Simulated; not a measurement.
# AlBH (quartet): one geometry, many settings at distance B1–Al2 = 1.513 Å

What do other methods and options give for AlBH (quartet) at this geometry, and how long do they take?

Method: the settings change from run to run; program: unnamed code, Gaussian basis.

16 further runs of the same task are left out: 1 for a known fault of the program, 10 that didn't finish, 5 set aside as unsound or not needed.

**1. The system**

The geometry derives from a PBE0/def2-TZVP stationary point (not a proven minimum). One bond is set to the value named and the two fragments are kept rigid.

3 atoms, charge 0, spin multiplicity 4.

Atoms are counted from 1 here; the program's logs count them from 0.

Bond lengths: B1–Al2 1.513 Å, Al2–H3 1.577 Å. Angles: B1–Al2–H3 180.0°.

Geometry (Å):

```xyz
3
charge 0, multiplicity 4
B     0.00000    0.00000   -1.53433
Al    0.00000    0.00000   -0.02133
H     0.00000    0.00000    1.55567
```

**2. NEVPT4(SD)(3,9)/6-31G**

File in.yaml:

```yaml
crystal:
  periodic: [false, false, false]
  atoms:
    - {symbol: B, position_ang: [0.000000, 0.000000, -1.534333]}
    - {symbol: Al, position_ang: [0.000000, 0.000000, -0.021333]}
    - {symbol: H, position_ang: [0.000000, 0.000000, 1.555667]}
basis:
  gaussian: {orbitals: 6-31G}
magnetization: {spin_polarized: false, initial_magnetization: 3}
correlation: {method: fic_nevpt4_sd, electrons: valence, active_space: {window: {electrons: 3, orbitals: 9}, states: [{multiplicity: 4, weights: [0.5, 0.5]}], root: 0}}
accuracy: high
```

Command:

```bash
$ dft run in.yaml --threads 1 --pin off --events-out ev --progress --plain --max-ram 2393MiB
```

Output:

```text
Functional definition: HF
  name "HF"
  cite "Fock, Z. Phys. 61, 126 (1930) doi:10.1007/BF01340294"
  parent pbe
  exchange = exact_x
  correlation = 0
524 factors; integrals over basis functions are off by at most 3.2e-9 eV
mean field evaluation 1: about -7260.5740 eV, gradient 8.6e0 eV
mean field evaluation 2: about -7260.5832 eV, gradient 8.6e0 eV
mean field evaluation 4: about -7261.9739 eV, gradient 1.2e0 eV
mean field evaluation 8: about -7261.9993 eV, gradient 5.8e-4 eV
mean field -7261.99929961 eV, -266.8735519009 hartree, gradient 2.0e-8 eV, S^2 3.750000; 0 other end points of the search recorded, 0 dependent functions left out
reference -7261.99929961 eV, -266.8735519009 hartree; 11, 8 occupied and 13, 16 virtual orbitals, 524 factors
state -7262.30077027 eV, -266.8846307430 hartree
state -7257.45075805 eV, -266.7063960814 hartree
state -7262.30077027 eV, -266.8846307430 hartree; corrected -7263.88676762 eV, -266.9429150708 hartree
state -7257.45075805 eV, -266.7063960814 hartree; corrected -7259.01704236 eV, -266.7639559683 hartree
Total energy: -7263.88676762 eV, -266.9429150708 hartree
```

Run time: 6 s. Hardware: 1 thread of Arm Neoverse N1, shared host; peak memory 0.3 GiB.

From the report: 27 determinants; active occupations (of the averaged states) 1.00, 0.74, 0.74, 0.26, 0.26, 0.00, 0.00, 0.00, 0.00.

**3. CASSCF(5,4)/6-31G**

File in.yaml:

```yaml
crystal:
  periodic: [false, false, false]
  atoms:
    - {symbol: B, position_ang: [0.000000, 0.000000, -1.534333]}
    - {symbol: Al, position_ang: [0.000000, 0.000000, -0.021333]}
    - {symbol: H, position_ang: [0.000000, 0.000000, 1.555667]}
basis:
  gaussian: {orbitals: 6-31G}
magnetization: {spin_polarized: false, initial_magnetization: 3}
correlation: {active_space: {window: {electrons: 5, orbitals: 4}, states: [{multiplicity: 4, weights: [1, 0.5, 1]}]}}
accuracy: high
output: {forces: true}
```

The command is unchanged.

Output, shortened:

```text
Functional definition: HF
  name "HF"
  cite "Fock, Z. Phys. 61, 126 (1930) doi:10.1007/BF01340294"
  parent pbe
[...]
524 factors; integrals over basis functions are off by at most 3.2e-9 eV
[...]
mean field -7261.99929961 eV, -266.8735519009 hartree, gradient 2.0e-8 eV, S^2 3.750000; 0 other end points of the search recorded, 0 dependent functions left out
reference -7261.99929961 eV, -266.8735519009 hartree; 11, 8 occupied and 13, 16 virtual orbitals, 524 factors
state -7261.91873191 eV, -266.8705910925 hartree
state -7255.52528307 eV, -266.6356361812 hartree
state -7255.52528307 eV, -266.6356361812 hartree
an earlier search ended where averaged states of different weights were degenerate, so these states were given the mean of their weights and the orbitals were optimised with it
[...]
Total energy: -7258.08266261 eV, -266.7296181457 hartree
Atom 0 at     0.000000     0.000000    -1.534333 Å, force    -0.000000     0.000000   -17.636053 eV/Å
Atom 1 at     0.000000     0.000000    -0.021333 Å, force     0.000000    -0.000000    17.462132 eV/Å
Atom 2 at     0.000000     0.000000     1.555667 Å, force     0.000000    -0.000000     0.173921 eV/Å
Dipole moment:     0.000000    -0.000000     0.525116 e Å
```

Wall time 1.1 s (1 thread of Arm Neoverse N1, shared host).

From the report: 4 determinants; active occupations (of the averaged states) 1.40, 1.30, 1.30, 1.00.

**4. CISD/x2c-TZVPPall**

File in.yaml:

```yaml
crystal:
  periodic: [false, false, false]
  atoms:
    - {symbol: B, position_ang: [0.000000, 0.000000, -1.534333]}
    - {symbol: Al, position_ang: [0.000000, 0.000000, -0.021333]}
    - {symbol: H, position_ang: [0.000000, 0.000000, 1.555667]}
basis:
  gaussian: {orbitals: x2c-TZVPPall}
magnetization: {spin_polarized: false, initial_magnetization: 3}
correlation: {active_space: {ras: {orbitals: [2, 3, 76], electrons: 7, max_holes: 2, max_particles: 2}, fixed_orbitals: true}}
accuracy: high
```

Launched as before.

Output:

```text
Functional definition: HF
  name "HF"
  cite "Fock, Z. Phys. 61, 126 (1930) doi:10.1007/BF01340294"
  parent pbe
  exchange = exact_x
  correlation = 0
1224 factors; integrals over basis functions are off by at most 3.7e-9 eV
mean field evaluation 1: about -7274.1950 eV, gradient 1.2e1 eV
mean field evaluation 2: about -7274.1986 eV, gradient 1.2e1 eV
mean field evaluation 4: about -7275.6303 eV, gradient 2.1e0 eV
mean field evaluation 8: about -7275.6759 eV, gradient 2.7e-1 eV
mean field evaluation 16: about -7275.6773 eV, gradient 3.6e-8 eV
mean field -7275.67734516 eV, -267.3762108035 hartree, gradient 3.6e-8 eV, S^2 3.750000; 0 other end points of the search recorded, 0 dependent functions left out
reference -7275.67734516 eV, -267.3762108035 hartree; 11, 8 occupied and 76, 79 virtual orbitals, 1224 factors
state -7279.31409923 eV, -267.5098590503 hartree
Total energy: -7279.31409923 eV, -267.5098590503 hartree
Relativity: scalar
```

Wall time 38 s (1 thread of Arm Neoverse N1, shared host); peak memory 0.28 GiB.

From the report: 83,961 determinants.

**5. CCSDT(Q)/B on ROHF/6-31G***

File in.yaml:

```yaml
crystal:
  periodic: [false, false, false]
  atoms:
    - {symbol: B, position_ang: [0.000000, 0.000000, -1.534333]}
    - {symbol: Al, position_ang: [0.000000, 0.000000, -0.021333]}
    - {symbol: H, position_ang: [0.000000, 0.000000, 1.555667]}
basis:
  gaussian: {orbitals: "6-31G*"}
magnetization: {spin_polarized: false, initial_magnetization: 3}
correlation: {method: ccsdt_q_b, electrons: outside_noble_gas}
output: {forces: true}
```

Same command.

Output, shortened:

```text
Functional definition: HF
  name "HF"
  cite "Fock, Z. Phys. 61, 126 (1930) doi:10.1007/BF01340294"
  parent pbe
[...]
587 factors; integrals over basis functions are off by at most 1.2e-7 eV
[...]
mean field -7262.79731548 eV, -266.9028784430 hartree, gradient 1.4e-6 eV, S^2 3.750000; 0 other end points of the search recorded, 0 dependent functions left out
[...]
6 core orbitals not correlated: weight in the atoms' cores, before any rotation towards them, 1.000 or more for the frozen orbitals, at most 0.000 for the correlated occupied ones
reference -7262.79731548 eV, -266.9028784430 hartree; 5, 2 occupied and 25, 28 virtual orbitals, 587 factors
second order -2.28524810 eV of doubles, -0.01617987 eV of singles
cycle   1  -2.74121871 eV  change   -4.4e-1 eV  update   6.3e-2
[...]
cycle  17  -3.06388570 eV  change   -2.6e-7 eV  update   1.8e-7
perturbative correction -0.00427513 eV, -0.0001571080 hartree
[...]
Total energy: -7265.86547630 eV, -267.0156312736 hartree
Atom 0 at     0.000000     0.000000    -1.534333 Å, force     0.000000     0.000000   -18.329657 eV/Å
Atom 1 at     0.000000     0.000000    -0.021333 Å, force    -0.000000     0.000000    18.058652 eV/Å
Atom 2 at     0.000000     0.000000     1.555667 Å, force     0.000000     0.000000     0.271005 eV/Å
Dipole moment:     0.000000     0.000000     0.357956 e Å
```

Wall time 47 s (1 thread of Arm Neoverse N1, shared host); peak memory 0.42 GiB.

From the report: correlation -3.0682 eV; T1 0.024; largest double amplitude 0.06.

**6. All runs side by side**

| level | correlated | functions | energy (eV) | time |
| --- | --- | --- | --- | --- |
| NEVPT4(SD)(3,9)/6-31G (lowest root of an average) | valence | 24 | -7263.8868 | 6 s |
| CASSCF(5,4)/6-31G (mean of several states) |  | 24 | -7258.0827 | 1.1 s |
| CISD/x2c-TZVPPall | outside noble gas | 87 | -7279.3141 | 38 s |
| CCSDT(Q)/B on ROHF/6-31G* | outside noble gas | 36 | -7265.8655 | 47 s |

**7. Summary of results**

```
quantity                                              value
    runs                                                  4
quickest  CASSCF(5,4)/6-31G (mean of several states), 1.1 s
 slowest                    CCSDT(Q)/B on ROHF/6-31G*, 47 s
```

In words: Total energies in different bases, with other cores or another treatment of relativity can't be set against each other. CCSDT(Q)/B on ROHF/6-31G* took 41 times as long as CASSCF(5,4)/6-31G (mean of several states); the jobs differ in more than the method.
